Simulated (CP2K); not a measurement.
**HF/3-21G run of CHCl3 (chloroform)**

What is the energy change on altering one bond length of CHCl3 (chloroform) at HF/3-21G? 

The calculation is run with CP2K 2026.2.

7 further runs of the same task are left out: 5 that didn't finish, 2 set aside as unsound or not needed.

**Measured values to compare with.**

NIST CCCBDB quotes, for the gas: dipole moment 1.01 D.

The runs below are set against these values where they give the same quantity.

## 1. The structure to begin with

CHCl3 has 5 atoms, charge 0, and is taken as a singlet. As SMILES, `ClC(Cl)Cl`. The shape is that of a PBE0-D4/def2-TZVP optimisation.

Bond lengths: Cl1–C2 1.759 Å, C2–Cl3 1.759 Å, C2–Cl4 1.759 Å, C2–H5 1.085 Å. Angles: Cl1–C2–Cl3 111.2°, Cl1–C2–Cl4 111.2°, Cl3–C2–Cl4 111.1°, Cl1–C2–H5 107.7°, Cl3–C2–H5 107.7°, Cl4–C2–H5 107.7°.

## 2. A single-point energy at HF/3-21G

Contents of run.inp:

```
&global
   project run
   run_type ENERGY
   print_level MEDIUM
&end global

&force_eval
   method QS
   &dft
      basis_set_file_name ./3_21g.basis
      potential_file_name POTENTIAL
      charge 0
      multiplicity 1
      &qs
         method GAPW
         eps_default 1.0E-10
      &end qs
      # real-space grids
      &mgrid
         cutoff 280
         rel_cutoff 50
         ngrids 4
      &end mgrid
      # no periodic images
      &poisson
         periodic NONE
         poisson_solver MULTIPOLE
      &end poisson
      # SCF settings
      &scf
         scf_guess ATOMIC
         eps_scf 1.0E-06
         max_scf 30
         &ot ON
            minimizer DIIS
            preconditioner FULL_ALL
         &end ot
         &outer_scf
            eps_scf 1.0E-06
            max_scf 8
         &end outer_scf
      &end scf
      &xc
         &xc_functional NONE
         &end xc_functional
         # exact exchange
         &hf
            fraction 1
            &screening
               eps_schwarz 1.0E-10
               screen_on_initial_p F
            &end screening
            &interaction_potential
               potential_type COULOMB
            &end interaction_potential
            &memory
               max_memory 1050
            &end memory
         &end hf
      &end xc
      &print
         &moments
            periodic F
            reference COM
            max_moment 1
         &end moments
         &mo_cubes
            nlumo 3
            nhomo -1
            write_cube F
         &end mo_cubes
         &lowdin ON
         &end lowdin
         &hirshfeld OFF
         &end hirshfeld
      &end print
   &end dft
   &subsys
      # vacuum box
      &cell
         abc [angstrom] 9.4 9.2 9.8
         periodic NONE
      &end cell
      &coord
         SCALED T
         Cl   0.42583351   0.55487554   0.64192602
         C    0.50259734   0.52158315   0.48124337
         Cl   0.62852926   0.38045598   0.49000663
         Cl   0.37147074   0.48422337   0.35807398
         H    0.55790585   0.61954402   0.45000051
      &end coord
      &kind Cl
         basis_set 3-21G
         potential ALL
         lebedev_grid 194
         radial_grid 100
      &end kind
      &kind C
         basis_set 3-21G
         potential ALL
         lebedev_grid 194
         radial_grid 100
      &end kind
      &kind H
         basis_set 3-21G
         potential ALL
         lebedev_grid 194
         radial_grid 100
      &end kind
   &end subsys
&end force_eval
```

Run with:

```bash
$ OMP_NUM_THREADS=1 cp2k.psmp -i run.inp > run.out 2>&1
```

Standard output:

```text
CP2K| version string:                                       CP2K version 2026.2
[...]
 GLOBAL| Method name                                                        CP2K
[...]
 GLOBAL| Run type                                                         ENERGY
[...]
 DFT| Spin restricted Kohn-Sham (RKS) calculation                            RKS
 DFT| Multiplicity                                                             1
[...]
 DFT| Charge                                                                   0
[...]
 QS| Method:                                                                GAPW
[...]
 QS| Density cutoff [a.u.]:                                                140.0
[...]
 QS| Relative density cutoff [a.u.]:                                        25.0
[...]
                             - Atoms:                                          5
[...]
                             - Spherical basis functions:                     50
[...]
 Number of electrons:                                                         58
[...]
     1 OT DIIS     0.15E+00    0.7     0.46207270     -1373.1501663228 -1.37E+03
[...]
    14 OT DIIS     0.15E+00    0.2     0.00000082     -1410.0773628088  7.77E-08
  *** SCF run converged in    14 steps ***
[...]
  Overlap energy of the core charge distribution:               0.00000107063544
  Self energy of the core charge distribution:               -627.05049976804833
  Core Hamiltonian energy:                                   -796.90700242732396
  Hartree energy:                                             174.95869648790242
  Exchange-correlation energy:                                  0.00000000000000
  Hartree-Fock Exchange energy:                               -88.11013970617994
[...]
                     Mulliken Population Analysis
 #  Atom  Element  Kind  Atomic population                           Net charge
       1     Cl       1         16.825679                              0.174321
       2     C        2          6.904696                             -0.904696
       3     Cl       1         16.826552                              0.173448
       4     Cl       1         16.826717                              0.173283
       5     H        3          0.616356                              0.383644
 # Total charge                             58.000000                 -0.000000
[...]
  Dipole moment [Debye]
    X=  0.7710187E+00 Y=  0.1339451E+01 Z= -0.4466614E+00  Total=      1.6087592
[...]
 HOMO - LUMO gap [eV] :   15.783136
 ENERGY| Total FORCE_EVAL ( QS ) energy [hartree]          -1410.077362808830685
[...]
```

Run time: 11 s. Hardware: 1 thread of Arm Neoverse V1, shared host; peak memory 0.45 GiB.

## 3. The distorted shape at the same level

Contents of calc.inp:

```
&GLOBAL
  PROJECT calc
  RUN_TYPE ENERGY
  PRINT_LEVEL MEDIUM
&END

&FORCE_EVAL
  METHOD QS
  &DFT
    BASIS_SET_FILE_NAME ./3_21g.basis
    POTENTIAL_FILE_NAME POTENTIAL
    ! Quickstep
    &QS
      METHOD GAPW
      EPS_DEFAULT 1.0E-10
    &END
    ! real-space grids
    &MGRID
      CUTOFF 280
      REL_CUTOFF 50
      NGRIDS 4
    &END
    ! isolated system
    &POISSON
      PERIODIC NONE
      POISSON_SOLVER MULTIPOLE
    &END
    &SCF
      SCF_GUESS ATOMIC
      EPS_SCF 1.0E-07
      MAX_SCF 150
      ADDED_MOS 3
      &DIAGONALIZATION
        ALGORITHM STANDARD
      &END
      &MIXING
        METHOD DIRECT_P_MIXING
        ALPHA 0.4
      &END
    &END
    &XC
      &XC_FUNCTIONAL NONE
      &END
      ! exact exchange
      &HF
        FRACTION 1
        &SCREENING
          EPS_SCHWARZ 1.0E-10
        &END
        &MEMORY
          MAX_MEMORY 1050
        &END
      &END
    &END
    ! extra output
    &PRINT
      &MOMENTS
        PERIODIC F
        REFERENCE COM
        MAX_MOMENT 1
      &END
      &MO ON
        ENERGIES T
        OCCUPATION_NUMBERS T
        NDIGITS 6
        &EACH
          QS_SCF 0
        &END
        ADD_LAST NUMERIC
      &END
      &LOWDIN ON
      &END
      &HIRSHFELD OFF
      &END
    &END
  &END
  ! structure
  &SUBSYS
    &CELL
      ABC 10.4 9.2 10.7
      PERIODIC NONE
    &END
    &COORD
      Cl     0.314615     0.668174     2.510890
      C      1.036195     0.361884     0.936200
      Cl     2.219955    -0.936486     1.022080
      Cl    -1.182490    -0.256800    -1.236530
      H      1.556095     1.263124     0.630020
    &END
    &TOPOLOGY
      &CENTER_COORDINATES
      &END
    &END
    &KIND Cl
      BASIS_SET 3-21G
      POTENTIAL ALL
      LEBEDEV_GRID 194
      RADIAL_GRID 100
    &END
    &KIND C
      BASIS_SET 3-21G
      POTENTIAL ALL
      LEBEDEV_GRID 194
      RADIAL_GRID 100
    &END
    &KIND H
      BASIS_SET 3-21G
      POTENTIAL ALL
      LEBEDEV_GRID 194
      RADIAL_GRID 100
    &END
  &END
&END
```

Run with:

```bash
$ OMP_NUM_THREADS=1 cp2k.psmp -i calc.inp > calc.out 2>&1
```

Standard output:

```text
CP2K| version string:                                       CP2K version 2026.2
[...]
 GLOBAL| Method name                                                        CP2K
[...]
 GLOBAL| Run type                                                         ENERGY
[...]
 DFT| Spin restricted Kohn-Sham (RKS) calculation                            RKS
 DFT| Multiplicity                                                             1
[...]
 DFT| Charge                                                                   0
[...]
 QS| Method:                                                                GAPW
[...]
 QS| Density cutoff [a.u.]:                                                140.0
[...]
 QS| Relative density cutoff [a.u.]:                                        25.0
[...]
                             - Atoms:                                          5
[...]
                             - Spherical basis functions:                     50
[...]
 Number of electrons:                                                         58
[...]
     1 P_Mix/Diag. 0.40E+00    0.7     0.43479577     -1410.2931865016 -1.41E+03
[...]
    24 DIIS/Diag.  0.88E-07    0.2     0.00000004     -1409.9307122056  6.82E-13
  *** SCF run converged in    24 steps ***
[...]
  Overlap energy of the core charge distribution:               0.00000105036054
  Self energy of the core charge distribution:               -627.05049976804833
  Core Hamiltonian energy:                                   -797.41629536487051
  Hartree energy:                                             175.49590526458249
  Exchange-correlation energy:                                  0.00000000000000
  Hartree-Fock Exchange energy:                               -87.84318942491251
[...]
                     Mulliken Population Analysis
 #  Atom  Element  Kind  Atomic population                           Net charge
       1     Cl       1         16.750006                              0.249994
       2     C        2          6.467347                             -0.467347
       3     Cl       1         16.752075                              0.247925
       4     Cl       1         17.408591                             -0.408591
       5     H        3          0.621981                              0.378019
 # Total charge                             58.000000                 -0.000000
[...]
  Dipole moment [Debye]
    X=  0.4870765E+01 Y=  0.1987669E+01 Z=  0.4115205E+01  Total=      6.6790788
 ENERGY| Total FORCE_EVAL ( QS ) energy [hartree]          -1409.930712205634563
[...]
```

It took 6.9 s on 1 thread of Arm Neoverse V1, shared host; peak memory 0.51 GiB.

## 4. What came out

At HF/3-21G:

| quantity | value |
| --- | --- |
| first shape: total energy | -1410.07736 Eh |
| first shape: dipole moment | 1.61 D |
| first shape: HOMO energy | -12.57 eV |
| first shape: LUMO energy | 3.21 eV |
| first shape: HOMO–LUMO gap | 15.78 eV |
| distorted shape: total energy | -1409.93071 Eh |
| distorted shape: dipole moment | 6.68 D |
| distorted shape: HOMO energy | -9.79 eV |
| distorted shape: LUMO energy | -3.00 eV |
| distorted shape: HOMO–LUMO gap | 6.78 eV |
| energy change with the C2–Cl4 bond stretched from 1.759 to 3.166 Å | 3.991 eV |

**Reading.** One bond (distorted shape) is far stretched, which a spin-restricted single reference describes badly; a broken-symmetry solution may lie lower. With the C2–Cl4 bond stretched from 1.759 to 3.166 Å the energy rises by 3.99 eV (92 kcal/mol). The first shape isn't relaxed at this level, so the change isn't measured from a minimum. A restricted reference can't describe the breaking bond well at this length. The measured dipole moment is 1.01 D (NIST CCCBDB); the computed value is 0.60 D (59 %) too high.
